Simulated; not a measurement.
Question: MgSe (rock salt, space group No. 225) is relaxed with the unnamed program at the PBE level (PAW). What lattice parameters of the conventional cell result?

Answer: a = 5.508 Å.

Question: Is it a metal or does it have a gap at this level?

Answer: A gap of 1.77 eV, indirect.

Measured, for comparison: a (Å) 5.460 [room temperature; as given in M J Lucero, T M Henderson, G E Scuseria, Journal of Physics Condensed Matter (2012), arXiv:1111.4515] against 5.508. The calculation is for a static lattice.

Space group Fm-3m (rock salt). The PBE relaxation kept the symmetry of its start. Spin–orbit coupling is left out wherever it is not named.

Potentials: the later of the program's two PAW sets.
